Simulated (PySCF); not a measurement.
# C2H2S (ethynethiol): TPSS/def2-SVPD

What is the vertical ionisation energy of C2H2S (ethynethiol) at TPSS/def2-SVPD? 

The calculation is run with PySCF 2.14.0.

4 further runs of the same task are left out: 2 that didn't finish, 2 set aside as unsound or not needed.

### 1 The molecule

The species is C2H2S (5 atoms), meant as a singlet with charge 0. SMILES: `C#CS`. Geometry: relaxed at PBE0-D4/def2-TZVP.

Bond lengths: C1–C2 1.204 Å, C2–S3 1.679 Å, C1–H4 1.064 Å, S3–H5 1.346 Å. Angles: C1–C2–S3 175.2°, C2–C1–H4 179.3°, C2–S3–H5 96.7°.

### 2 A single-point energy at TPSS/def2-SVPD

The input, job.py:

```python
from pyscf import gto, dft

mol = gto.Mole()
mol.atom = '''
C     -2.261624    -0.646286     0.003590
C      0.001323    -0.422732     0.049322
S      3.172661    -0.373410     0.157603
H     -4.264734    -0.819007    -0.041196
H      3.446671     2.122351    -0.247554
'''
mol.verbose = 3
mol.unit = 'bohr'
mol.basis = 'def2-svpd'
mol.max_memory = 1860
mol.build()

mf = dft.RKS(mol, xc='tpss')
mf.conv_tol = 1e-10
mf.grids.level = 5
mf.kernel()
if not mf.converged:
    mf = mf.newton().run(mf.mo_coeff, mf.mo_occ)

etot = mf.e_tot
print('E = %.10f Eh' % etot)
```

Launch:

```sh
$ OMP_NUM_THREADS=1 python job.py
```

The log of the run:

```text
converged SCF energy = -475.386588551093
E = -475.3865885511 Eh
```

Run time: 41 s. Hardware: 1 thread of Arm Neoverse V1, shared host; peak memory 0.44 GiB.

### 3 The doublet cation, same level

The input, run.py:

```python
from pyscf import gto, dft

molecule = gto.M(
    atom='''
C     -2.261624    -0.646286     0.003590
C      0.001323    -0.422732     0.049322
S      3.172661    -0.373410     0.157603
H     -4.264734    -0.819007    -0.041196
H      3.446671     2.122351    -0.247554
''',
    basis='def2-svpd',
    charge=1,
    spin=1,
    verbose=4,
    max_memory=1860,
    unit='bohr',
)

mf = dft.UKS(molecule)
mf.xc = 'tpss'
mf.grids.level = 5
mf.conv_tol = 1e-10
mf.kernel()
if not mf.converged:
    mf = mf.newton().run(mf.mo_coeff, mf.mo_occ)

etot = mf.e_tot
print(f'total energy: {etot:.8f} hartree')
```

Launch:

```sh
$ OMP_NUM_THREADS=1 python run.py
```

The log of the run:

```text
PySCF version 2.14.0

[INPUT] num. atoms = 5
[INPUT] num. electrons = 29
[INPUT] charge = 1
[INPUT] spin (= nelec alpha-beta = 2S) = 1
[INPUT] symmetry False subgroup None
[INPUT] Mole.unit = bohr
[INPUT] Symbol           X                Y                Z      unit          X                Y                Z       unit  Magmom
[INPUT]  1 C     -1.196799880470  -0.341999822937   0.001899746187 AA   -2.261624000000  -0.646286000000   0.003590000000 Bohr   0.0
[INPUT]  2 C      0.000700101450  -0.223700140727   0.026100078397 AA    0.001323000000  -0.422732000000   0.049322000000 Bohr   0.0
[INPUT]  3 S      1.678899899175  -0.197600062330   0.083399915973 AA    3.172661000000  -0.373410000000   0.157603000000 Bohr   0.0
[INPUT]  4 H     -2.256800043436  -0.433399839984  -0.021799984381 AA   -4.264734000000  -0.819007000000  -0.041196000000 Bohr   0.0
[INPUT]  5 H      1.823899746739   1.123099782773  -0.130999935272 AA    3.446671000000   2.122351000000  -0.247554000000 Bohr   0.0

nuclear repulsion = 78.999388063155
number of shells = 35
number of NR pGTOs = 125
number of NR cGTOs = 83
basis = def2-svpd
ecp = {}

******** <class 'pyscf.dft.uks.UKS'> ********
method = UKS
initial guess = minao
damping factor = 0
level_shift factor = 0
DIIS = <class 'pyscf.scf.diis.CDIIS'>
diis_start_cycle = 1
diis_space = 8
diis_damp = 0
SCF conv_tol = 1e-10
SCF conv_tol_grad = None
SCF max_cycles = 50
direct_scf = True
direct_scf_tol = 1e-13
number electrons alpha = 15  beta = 14
XC library pyscf.dft.libxc version 7.0.0
    S. Lehtola, C. Steigemann, M. J.T. Oliveira, and M. A.L. Marques.,  SoftwareX 7, 1–5 (2018)
XC functionals = tpss
    J. Tao, J. P. Perdew, V. N. Staroverov, and G. E. Scuseria.,  Phys. Rev. Lett. 91, 146401 (2003)
    J. Tao, J. P. Perdew, V. N. Staroverov, and G. E. Scuseria.,  Phys. Rev. Lett. 91, 146401 (2003)
radial grids:
    Treutler-Ahlrichs [JCP 102, 346 (1995); DOI:10.1063/1.469408] (M4) radial grids

becke partition: Becke, JCP 88, 2547 (1988); DOI:10.1063/1.454033
pruning grids: <function nwchem_prune>
grids dens level: 5
symmetrized grids: False
atomic radii adjust function: <function treutler_atomic_radii_adjust>
small_rho_cutoff = 0
Set gradient conv threshold to 1e-05
tot grids = 176088
init E= -475.674187630898
[... the frontier-level lines of each cycle are left out ...]


cycle= 1 E= -475.000855440309  delta_E= 0.673  |g|= 0.266  |ddm|= 3.38
cycle= 2 E= -474.775291359003  delta_E= 0.226  |g|= 0.611  |ddm|=  1.4
cycle= 3 E= -475.045060038993  delta_E= -0.27  |g|= 0.0728  |ddm|= 0.995
cycle= 4 E= -475.046434755742  delta_E= -0.00137  |g|= 0.0618  |ddm|= 0.178
cycle= 5 E= -475.04816537009  delta_E= -0.00173  |g|= 0.0251  |ddm|= 0.107
cycle= 6 E= -475.048564710453  delta_E= -0.000399  |g|= 0.00295  |ddm|= 0.0401
cycle= 7 E= -475.048582727003  delta_E= -1.8e-05  |g|= 0.00153  |ddm|= 0.0162
cycle= 8 E= -475.048586891241  delta_E= -4.16e-06  |g|= 0.000752  |ddm|= 0.00762
cycle= 9 E= -475.048587728331  delta_E= -8.37e-07  |g|= 0.000241  |ddm|= 0.00284
cycle= 10 E= -475.048587872996  delta_E= -1.45e-07  |g|= 4.78e-05  |ddm|= 0.0016
cycle= 11 E= -475.048587876428  delta_E= -3.43e-09  |g|= 2.25e-05  |ddm|= 0.000285
cycle= 12 E= -475.048587876854  delta_E= -4.27e-10  |g|= 6.7e-06  |ddm|= 7.33e-05
cycle= 13 E= -475.048587876849  delta_E= 5.8e-12  |g|= 7.64e-06  |ddm|= 2.86e-05
Extra cycle  E= -475.048587876503  delta_E= 3.46e-10  |g|= 2.39e-05  |ddm|= 4.58e-05
converged SCF energy = -475.048587876503  <S^2> = 0.75869094  2S+1 = 2.0086721
total energy: -475.04858788 hartree
```

Wall time 86 s (1 thread of Arm Neoverse V1, shared host); peak memory 0.47 GiB.

### 4 What came out

At TPSS/def2-SVPD:

| quantity | value |
| --- | --- |
| singlet C2H2S: total energy | -475.38659 Eh |
| singlet C2H2S: dipole moment | 0.82 D |
| singlet C2H2S: HOMO energy | -5.92 eV |
| singlet C2H2S: LUMO energy | -1.09 eV |
| singlet C2H2S: HOMO–LUMO gap | 4.82 eV |
| doublet cation: total energy | -475.04859 Eh |
| doublet cation: HOMO energy (highest over α and β) | -13.89 eV |
| doublet cation: LUMO energy (lowest over α and β) | -12.50 eV |
| doublet cation: ⟨S²⟩ | 0.759 |
| vertical ionisation energy (to the doublet cation) | 9.197 eV |

In words: Removing an electron at fixed nuclei costs 9.20 eV (212 kcal/mol). −ε(HOMO) before ionisation, 5.92 eV, is 3.28 eV below this ionisation energy. Mulliken charges (singlet C2H2S) run from -0.93 on C1 to +1.22 on C2; in a basis this large or diffuse they mean little.
